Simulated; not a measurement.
For rock-salt RbCl, PBEsol (plane waves, PAW) gives:

```
Quantity                         Result
-----------------------------  --------
lattice parameter a             6.543 Å
bulk modulus B0                16.5 GPa
band gap at the measured cell   4.84 eV
```

Problem. What does Hartree–Fock (plane waves, PAW) give for the same quantities?

Solution. 
- lattice constant a: 6.881 Å (increases by 5.2 %)
- bulk modulus: 12.7 GPa (drops by 23 %)
- band gap at the measured cell: 13.12 eV (increases by 8.28 eV)

For comparison: lattice constant a 6.532 Å (measured, low temperature, zero-point motion not removed; as tabulated in Doll and Stoll (1998), arXiv:cond-mat/9801031); bulk modulus 18.7 GPa (measured, 4 K, zero-point motion not removed; as tabulated in Doll and Stoll (1998), arXiv:cond-mat/9801031); band gap 8.5 eV (measured, temperature not stated, not corrected to a static lattice, our sources range from 8.29 to 8.50; as tabulated in Aguado et al. (1998), arXiv:cond-mat/9809176).

Changes are worked out from the printed values.

Unless a cell is named, each level is at its own relaxed cell (PBEsol 35.02, Hartree–Fock 40.73 Å³/atom).

Levels without +SOC have no spin–orbit coupling; where heavier elements are present it shifts gaps, mostly down, and can invert bands. Density-functional gaps are differences of (generalised) Kohn–Sham levels.

Caveats: Hartree–Fock's cell is over a tenth larger in volume than the measured one, in the same rock-salt phase: it leaves out electron correlation, and with it the dispersion that draws the ions together. The program's density-functional and Hartree–Fock values are scalar-relativistic unless marked +SOC, with PAW data made under PBE.
